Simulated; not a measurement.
# BeBH (singlet): one geometry, many settings, part 2 of 2

Gaussian basis; the settings change from run to run. The steps go on from the part before.

## (8) CCSD on RHF/def2-SVP

Contents of in.yaml:

```yaml
crystal:
  periodic: [false, false, false]
  atoms:
    - {symbol: B, position_ang: [0.000000, 0.000000, 1.809825]}
    - {symbol: Be, position_ang: [0.000000, 0.000000, -0.232573]}
    - {symbol: H, position_ang: [0.000000, 0.000000, -1.577252]}
basis:
  gaussian: {orbitals: def2-SVP}
magnetization: {spin_polarized: false}
hamiltonian: {pseudopotentials: {relativity: none}}
correlation: {method: ccsd, electrons: all}
output: {forces: true}
```

On the command line:

```
$ dft run in.yaml --threads 1 --pin off --events-out ev --progress --plain --max-ram 2393MiB
```

The log of the run:

```text
Functional definition: HF
  name "HF"
  cite "Fock, Z. Phys. 61, 126 (1930) doi:10.1007/BF01340294"
  parent pbe
  exchange = exact_x
  correlation = 0
323 factors; integrals over basis functions are off by at most 5.1e-4 eV
mean field evaluation 1: about -1078.8072 eV, gradient 1.0e1 eV
mean field evaluation 2: about -1078.8537 eV, gradient 1.0e1 eV
mean field evaluation 4: about -1079.8177 eV, gradient 8.8e-1 eV
mean field evaluation 8: about -1079.8274 eV, gradient 3.2e-3 eV
mean field evaluation 16: about -1079.8140 eV, gradient 1.1e0 eV
mean field evaluation 32: about -1076.9374 eV, gradient 5.6e0 eV
mean field evaluation 64: about -1077.1293 eV, gradient 7.5e-1 eV
mean field evaluation 96: about -1061.6991 eV, gradient 7.5e0 eV
mean field evaluation 128: about -1077.0594 eV, gradient 4.6e-1 eV
mean field evaluation 160: about -1077.1277 eV, gradient 3.7e-2 eV
mean field -1079.82740604 eV, -39.6829252385 hartree, gradient 2.1e-6 eV, S^2 0.000000; 5 other end points of the search recorded, 0 dependent functions left out; unrestricted orbitals would lower it
determinant -1079.82740604 eV, -39.6829252385 hartree, with singles and doubles -1082.98855544 eV, -39.7990953365 hartree
determinant -1077.12773483 eV, -39.5837141515 hartree, with singles and doubles -1080.36837704 eV, -39.7028055561 hartree
reference -1079.82740604 eV, -39.6829252385 hartree; 5, 5 occupied and 23, 23 virtual orbitals, 323 factors
second order -2.20719126 eV of doubles, -0.00000000 eV of singles
cycle   1  -3.11799650 eV  change   -5.4e-2 eV  update   2.1e-2
cycle   2  -3.12108245 eV  change   -3.1e-3 eV  update   7.4e-3
cycle   3  -3.12650415 eV  change   -5.4e-3 eV  update   3.8e-3
cycle   4  -3.12921562 eV  change   -2.7e-3 eV  update   1.9e-3
cycle   5  -3.13078471 eV  change   -1.6e-3 eV  update   1.2e-3
cycle   6  -3.13154462 eV  change   -7.6e-4 eV  update   5.9e-4
cycle   7  -3.13170437 eV  change   -1.6e-4 eV  update   2.7e-4
cycle   8  -3.13166903 eV  change    3.5e-5 eV  update   1.1e-4
cycle   9  -3.13163930 eV  change    3.0e-5 eV  update   4.6e-5
cycle  10  -3.13162085 eV  change    1.8e-5 eV  update   2.5e-5
cycle  11  -3.13161520 eV  change    5.6e-6 eV  update   1.5e-5
cycle  12  -3.13161400 eV  change    1.2e-6 eV  update   8.7e-6
cycle  13  -3.13161300 eV  change    1.0e-6 eV  update   3.9e-6
cycle  14  -3.13161276 eV  change    2.4e-7 eV  update   1.6e-6
cycle  15  -3.13161243 eV  change    3.3e-7 eV  update   6.3e-7
the calculation of the forces begins
Total energy: -1082.95901846 eV, -39.7980098726 hartree
Atom 0 at     0.000000     0.000000     1.809825 Å, force     0.000000    -0.000000    -0.168002 eV/Å
Atom 1 at     0.000000     0.000000    -0.232573 Å, force     0.000000     0.000000     0.044472 eV/Å
Atom 2 at     0.000000     0.000000    -1.577252 Å, force    -0.000000     0.000000     0.123529 eV/Å
Dipole moment:    -0.000000     0.000000    -0.279077 e Å
```

Run time: 2.1 s. Hardware: 1 thread of AMD EPYC, shared host.

From the report: correlation -3.1316 eV; T1 0.011; largest double amplitude 0.09.

## (9) CCSD(T)/STO-3G

Contents of in.yaml:

```yaml
crystal:
  periodic: [false, false, false]
  atoms:
    - {symbol: B, position_ang: [0.000000, 0.000000, 1.809825]}
    - {symbol: Be, position_ang: [0.000000, 0.000000, -0.232573]}
    - {symbol: H, position_ang: [0.000000, 0.000000, -1.577252]}
basis:
  gaussian: {orbitals: STO-3G}
magnetization: {spin_polarized: true, initial_magnetization: 0}
hamiltonian: {xc: {name: r2SCAN}}
correlation: {method: ccsd_t, electrons: all, diis_vectors: 12}
accuracy: high
```

Same command.

The log of the run:

```text
Functional definition: r2SCAN
  name "r2SCAN"
  cite "Furness, Kaplan, Ning, Perdew & Sun, J. Phys. Chem. Lett. 11, 8208 (2020) doi:10.1021/acs.jpclett.0c02405"
  cite "Furness, Kaplan, Ning, Perdew & Sun, J. Phys. Chem. Lett. 11, 9248 (2020) doi:10.1021/acs.jpclett.0c03077"
  parent r2scan
  parameter k0 = 0.174
  parameter k1 = 0.065
  parameter a1 = 4.9479
  exchange = r2scan_x(k0 = k0, k1 = k1, a1 = a1)
  correlation = r2scan_c
167 factors; integrals over basis functions are off by at most 2.1e-7 eV
mean field evaluation 1: about -1071.4912 eV, gradient 3.6e0 eV
mean field evaluation 2: about -1071.4516 eV, gradient 3.6e0 eV
mean field evaluation 4: about -1071.5915 eV, gradient 2.1e-1 eV
mean field evaluation 8: about -1071.5920 eV, gradient 7.4e-5 eV
mean field evaluation 16: about -1071.7695 eV, gradient 1.1e0 eV
mean field evaluation 32: about -1071.6339 eV, gradient 1.6e-1 eV
mean field evaluation 64: about -1071.6019 eV, gradient 6.0e-1 eV
mean field evaluation 96: about -1071.5991 eV, gradient 1.1e-3 eV
mean field evaluation 128: about -1072.2031 eV, gradient 1.1e-1 eV
mean field -1072.18773006 eV, -39.4021723247 hartree, gradient 2.7e-8 eV, S^2 0.814200; 13 other end points of the search recorded, 0 dependent functions left out
reference -1065.91065603 eV, -39.1714941089 hartree; 5, 5 occupied and 6, 6 virtual orbitals, 167 factors
second order -1.00753244 eV of doubles, -0.10323191 eV of singles
cycle   1  -1.45471816 eV  change   -3.4e-1 eV  update   6.6e-2
cycle   2  -1.72456469 eV  change   -2.7e-1 eV  update   3.9e-2
cycle   3  -1.78405890 eV  change   -5.9e-2 eV  update   2.0e-2
cycle   4  -1.80608359 eV  change   -2.2e-2 eV  update   1.3e-2
cycle   5  -1.82043811 eV  change   -1.4e-2 eV  update   9.2e-3
cycle   6  -1.82308982 eV  change   -2.7e-3 eV  update   6.6e-3
cycle   7  -1.82612562 eV  change   -3.0e-3 eV  update   5.7e-3
cycle   8  -1.82961606 eV  change   -3.5e-3 eV  update   5.4e-3
cycle   9  -1.83297446 eV  change   -3.4e-3 eV  update   5.0e-3
cycle  10  -1.84354905 eV  change   -1.1e-2 eV  update   4.4e-3
cycle  11  -1.85205081 eV  change   -8.5e-3 eV  update   3.6e-3
cycle  12  -1.85624764 eV  change   -4.2e-3 eV  update   3.0e-3
cycle  13  -1.86148618 eV  change   -5.2e-3 eV  update   1.2e-3
cycle  14  -1.86245230 eV  change   -9.7e-4 eV  update   1.6e-3
cycle  15  -1.86245749 eV  change   -5.2e-6 eV  update   4.9e-4
cycle  16  -1.86274897 eV  change   -2.9e-4 eV  update   3.0e-4
cycle  17  -1.86273836 eV  change    1.1e-5 eV  update   1.3e-4
cycle  18  -1.86274947 eV  change   -1.1e-5 eV  update   6.5e-5
cycle  19  -1.86272286 eV  change    2.7e-5 eV  update   3.3e-5
cycle  20  -1.86276101 eV  change   -3.8e-5 eV  update   1.8e-5
cycle  21  -1.86276186 eV  change   -8.5e-7 eV  update   6.9e-6
cycle  22  -1.86276288 eV  change   -1.0e-6 eV  update   2.7e-6
cycle  23  -1.86276207 eV  change    8.1e-7 eV  update   8.8e-7
cycle  24  -1.86276247 eV  change   -4.0e-7 eV  update   6.5e-7
cycle  25  -1.86276229 eV  change    1.8e-7 eV  update   2.0e-7
cycle  26  -1.86276232 eV  change   -2.2e-8 eV  update   1.2e-7
cycle  27  -1.86276220 eV  change    1.2e-7 eV  update   1.1e-7
cycle  28  -1.86276240 eV  change   -2.1e-7 eV  update   1.4e-7
cycle  29  -1.86276254 eV  change   -1.4e-7 eV  update   9.5e-8
cycle  30  -1.86276266 eV  change   -1.2e-7 eV  update   6.5e-8
cycle  31  -1.86276278 eV  change   -1.2e-7 eV  update   5.1e-8
cycle  32  -1.86276288 eV  change   -1.1e-7 eV  update   3.6e-8
cycle  33  -1.86276291 eV  change   -2.6e-8 eV  update   1.9e-8
cycle  34  -1.86276290 eV  change    7.1e-9 eV  update   1.1e-8
cycle  35  -1.86276291 eV  change   -1.1e-8 eV  update   8.1e-9
cycle  36  -1.86276292 eV  change   -2.6e-9 eV  update   4.4e-9
cycle  37  -1.86276291 eV  change    1.3e-9 eV  update   2.0e-9
cycle  38  -1.86276291 eV  change    1.9e-9 eV  update   1.0e-9
cycle  39  -1.86276291 eV  change   6.7e-10 eV  update  5.4e-10
perturbative correction -0.01598296 eV, -0.0005873630 hartree
Total energy: -1067.78940190 eV, -39.2405367462 hartree
```

Run time: 24 s. Hardware: 1 thread of AMD EPYC, shared host.

From the report: ⟨S²⟩ of the determinant 0.814 (pure singlet: 0.00); correlation -1.8787 eV; T1 0.118; largest double amplitude 0.12. The determinant is far from a pure spin state, so its energy mixes those of several spin states (harmless only where they are near-degenerate, as at dissociation). The orbitals are Kohn-Sham ones, so correlation energy and T1 don't compare with those on Hartree-Fock orbitals.

## (10) CCSDT(Q)/B on UHF/cc-pVDZ

in.yaml: that of step 9 with these lines changed.

```diff
@@ -7,6 +7,5 @@
 basis:
-  gaussian: {orbitals: STO-3G}
+  gaussian: {orbitals: cc-pVDZ}
 magnetization: {spin_polarized: true, initial_magnetization: 0}
-hamiltonian: {xc: {name: r2SCAN}}
-correlation: {method: ccsd_t, electrons: all, diis_vectors: 12}
+correlation: {method: ccsdt_q_b, electrons: valence, diis_vectors: 12}
 accuracy: high
```

Launched as before.

The log of the run:

```text
Functional definition: HF
  name "HF"
  cite "Fock, Z. Phys. 61, 126 (1930) doi:10.1007/BF01340294"
  parent pbe
  exchange = exact_x
  correlation = 0
635 factors; integrals over basis functions are off by at most 3.2e-9 eV
mean field evaluation 1: about -1079.9278 eV, gradient 7.4e0 eV
mean field evaluation 2: about -1079.9634 eV, gradient 7.4e0 eV
mean field evaluation 4: about -1080.9595 eV, gradient 6.4e-1 eV
mean field evaluation 8: about -1080.9711 eV, gradient 9.0e-4 eV
mean field evaluation 16: about -1081.1242 eV, gradient 9.6e-1 eV
mean field evaluation 32: about -1080.9710 eV, gradient 4.1e-2 eV
mean field evaluation 64: about -1079.3542 eV, gradient 1.4e-8 eV
mean field evaluation 96: about -1078.3149 eV, gradient 2.3e-8 eV
mean field evaluation 128: about -1081.3091 eV, gradient 1.1e0 eV
mean field evaluation 160: about -1081.0412 eV, gradient 8.1e-2 eV
mean field evaluation 192: about -1077.7101 eV, gradient 5.5e0 eV
mean field evaluation 224: about -1074.8246 eV, gradient 7.2e-2 eV
mean field evaluation 256: about -1078.7488 eV, gradient 6.4e0 eV
mean field evaluation 288: about -1081.5039 eV, gradient 3.1e-4 eV
mean field evaluation 320: about -1078.2529 eV, gradient 1.5e-1 eV
mean field evaluation 352: about -1076.5831 eV, gradient 4.2e0 eV
mean field evaluation 384: about -1079.3533 eV, gradient 1.5e-1 eV
mean field evaluation 416: about -1074.9824 eV, gradient 7.2e0 eV
mean field evaluation 448: about -1079.3542 eV, gradient 1.7e-3 eV
mean field evaluation 480: about -1079.3588 eV, gradient 6.5e0 eV
mean field evaluation 512: about -1080.9728 eV, gradient 8.1e-2 eV
mean field evaluation 544: about -1079.3542 eV, gradient 7.0e-3 eV
mean field evaluation 576: about -1078.2551 eV, gradient 5.6e-1 eV
mean field evaluation 608: about -1080.9711 eV, gradient 3.8e-4 eV
mean field evaluation 640: about -1081.0412 eV, gradient 2.6e-2 eV
mean field evaluation 672: about -1079.3528 eV, gradient 5.5e-2 eV
mean field evaluation 704: about -1079.1549 eV, gradient 7.1e0 eV
mean field evaluation 736: about -1078.3149 eV, gradient 8.8e-3 eV
mean field evaluation 768: about -1078.5911 eV, gradient 5.4e0 eV
mean field evaluation 800: about -1081.0412 eV, gradient 8.7e-6 eV
mean field evaluation 832: about -1079.3394 eV, gradient 4.9e-1 eV
mean field evaluation 864: about -1076.8573 eV, gradient 7.2e-3 eV
mean field evaluation 896: about -1081.0087 eV, gradient 8.2e-1 eV
mean field evaluation 928: about -1080.7704 eV, gradient 2.7e0 eV
mean field evaluation 960: about -1080.0943 eV, gradient 6.8e0 eV
mean field evaluation 992: about -1078.2551 eV, gradient 3.7e-4 eV
mean field evaluation 1024: about -1078.2616 eV, gradient 4.0e-1 eV
mean field evaluation 1056: about -1078.2551 eV, gradient 4.4e-3 eV
mean field -1081.50388958 eV, -39.7445348722 hartree, gradient 2.4e-8 eV, S^2 0.839394; 18 other end points of the search recorded, 0 dependent functions left out
determinant -1081.50388958 eV, -39.7445348722 hartree, with singles and doubles -1084.40966032 eV, -39.8513199775 hartree
determinant -1081.04123618 eV, -39.7275326737 hartree, with singles and doubles -1083.99496741 eV, -39.8360802942 hartree
determinant -1079.35417967 eV, -39.6655344904 hartree, with singles and doubles -1082.56246737 eV, -39.7834368886 hartree
determinant -1078.31487289 eV, -39.6273406708 hartree, with singles and doubles -1081.74195939 eV, -39.7532837764 hartree
determinant -1081.50388958 eV, -39.7445348722 hartree, with singles and doubles -1084.43698142 eV, -39.8523240093 hartree
determinant -1081.04123618 eV, -39.7275326737 hartree, with singles and doubles -1084.04294443 eV, -39.8378434170 hartree
determinant -1080.97105140 eV, -39.7249534305 hartree, with singles and doubles -1084.42473463 eV, -39.8518739481 hartree
determinant -1080.97105140 eV, -39.7249534305 hartree, with singles and doubles -1084.42647030 eV, -39.8519377329 hartree
determinant -1078.25505416 eV, -39.6251423730 hartree, with singles and doubles -1081.80733419 eV, -39.7556862562 hartree
1 core orbitals not correlated: weight in the atoms' cores, before any rotation towards them, 1.000 or more for the frozen orbitals, at most 0.000 for the correlated occupied ones
reference -1081.50388958 eV, -39.7445348722 hartree; 4, 4 occupied and 28, 28 virtual orbitals, 635 factors
second order -2.01799939 eV of doubles, -0.00000000 eV of singles
cycle   1  -2.55118341 eV  change   -5.3e-1 eV  update   7.2e-2
cycle   2  -2.90185569 eV  change   -3.5e-1 eV  update   4.0e-2
cycle   3  -2.96448264 eV  change   -6.3e-2 eV  update   2.1e-2
cycle   4  -2.98898462 eV  change   -2.5e-2 eV  update   1.3e-2
cycle   5  -3.00113488 eV  change   -1.2e-2 eV  update   9.0e-3
cycle   6  -3.00676966 eV  change   -5.6e-3 eV  update   5.5e-3
cycle   7  -3.01237825 eV  change   -5.6e-3 eV  update   3.5e-3
cycle   8  -3.01426304 eV  change   -1.9e-3 eV  update   2.2e-3
cycle   9  -3.01395185 eV  change    3.1e-4 eV  update   1.7e-3
cycle  10  -3.01376278 eV  change    1.9e-4 eV  update   1.5e-3
cycle  11  -3.01438591 eV  change   -6.2e-4 eV  update   1.4e-3
cycle  12  -3.01452348 eV  change   -1.4e-4 eV  update   1.4e-3
cycle  13  -3.01438133 eV  change    1.4e-4 eV  update   1.3e-3
cycle  14  -3.01445701 eV  change   -7.6e-5 eV  update   1.3e-3
cycle  15  -3.01467202 eV  change   -2.2e-4 eV  update   1.3e-3
cycle  16  -3.01636286 eV  change   -1.7e-3 eV  update   1.3e-3
cycle  17  -3.01678497 eV  change   -4.2e-4 eV  update   1.2e-3
cycle  18  -3.01835003 eV  change   -1.6e-3 eV  update   1.2e-3
cycle  19  -3.01901649 eV  change   -6.7e-4 eV  update   9.3e-4
cycle  20  -3.01884387 eV  change    1.7e-4 eV  update   2.4e-3
cycle  21  -3.01983499 eV  change   -9.9e-4 eV  update   2.6e-3
cycle  22  -3.02175335 eV  change   -1.9e-3 eV  update   2.1e-3
cycle  23  -3.02173511 eV  change    1.8e-5 eV  update   7.5e-4
cycle  24  -3.02208450 eV  change   -3.5e-4 eV  update   6.9e-4
cycle  25  -3.02197051 eV  change    1.1e-4 eV  update   1.2e-4
cycle  26  -3.02209742 eV  change   -1.3e-4 eV  update   1.4e-4
cycle  27  -3.02214700 eV  change   -5.0e-5 eV  update   2.4e-5
cycle  28  -3.02214093 eV  change    6.1e-6 eV  update   2.7e-5
cycle  29  -3.02211843 eV  change    2.2e-5 eV  update   1.5e-5
cycle  30  -3.02212000 eV  change   -1.6e-6 eV  update   8.1e-6
cycle  31  -3.02212355 eV  change   -3.5e-6 eV  update   5.9e-6
cycle  32  -3.02212182 eV  change    1.7e-6 eV  update   1.5e-6
cycle  33  -3.02212184 eV  change   -1.8e-8 eV  update   5.8e-7
cycle  34  -3.02212259 eV  change   -7.4e-7 eV  update   4.1e-7
cycle  35  -3.02212332 eV  change   -7.3e-7 eV  update   2.1e-7
cycle  36  -3.02212360 eV  change   -2.8e-7 eV  update   1.2e-7
cycle  37  -3.02212369 eV  change   -8.9e-8 eV  update   7.2e-8
cycle  38  -3.02212374 eV  change   -5.3e-8 eV  update   4.8e-8
cycle  39  -3.02212380 eV  change   -6.3e-8 eV  update   2.9e-8
cycle  40  -3.02212385 eV  change   -5.2e-8 eV  update   1.5e-8
cycle  41  -3.02212386 eV  change   -5.1e-9 eV  update   6.7e-9
cycle  42  -3.02212386 eV  change   -1.1e-9 eV  update   3.5e-9
cycle  43  -3.02212386 eV  change  -4.4e-10 eV  update   2.0e-9
cycle  44  -3.02212386 eV  change  -1.4e-10 eV  update   1.0e-9
cycle  45  -3.02212386 eV  change   1.9e-10 eV  update  3.8e-10
perturbative correction -0.00396939 eV, -0.0001458723 hartree
Total energy: -1084.52998282 eV, -39.8557417479 hartree
```

Run time: 47 s. Hardware: 1 thread of AMD EPYC, shared host.

From the report: ⟨S²⟩ of the determinant 0.839 (pure singlet: 0.00); correlation -3.0261 eV; T1 0.113; largest double amplitude 0.11. The determinant is far from a pure spin state, so its energy mixes those of several spin states (harmless only where they are near-degenerate, as at dissociation).

## (11) The runs in one table

```
                               level         correlated  functions  energy (eV)    time
       HF/def2-TZVP (relativity set)                            56   -1081.3351  0.35 s
               CCSDT on RHF/def2-SVP  outside noble gas         28   -1082.9927   2.4 s
              BCCD(T) on UHF/cc-pVDZ  outside noble gas         33   -1084.4729    10 s
BCCD(T)/def2-mTZVP (on PBE orbitals)                all         33   -1084.6574   2.3 s
             CCSD(T) on RHF/def2-SVP  outside noble gas         28   -1082.9718   1.5 s
            CCSDT(Q) on RHF/def2-SVP  outside noble gas         28   -1082.9978     3 s
                CCSD on RHF/def2-SVP                all         28   -1082.9590   2.1 s
 CCSD(T)/STO-3G (on r2SCAN orbitals)                all         11   -1067.7894    24 s
           CCSDT(Q)/B on UHF/cc-pVDZ            valence         33   -1084.5300    47 s
```

## (12) Outcome

What follows sums up all 2 parts.

| quantity | value |
| --- | --- |
| runs | 9 |
| quickest | HF/def2-TZVP (relativity set), 0.35 s |
| slowest | CCSDT(Q)/B on UHF/cc-pVDZ, 47 s |

In words: Total energies in different bases, with other cores or another treatment of relativity can't be set against each other. CCSDT(Q)/B on UHF/cc-pVDZ took 133 times as long as HF/def2-TZVP (relativity set); the jobs differ in more than the method.
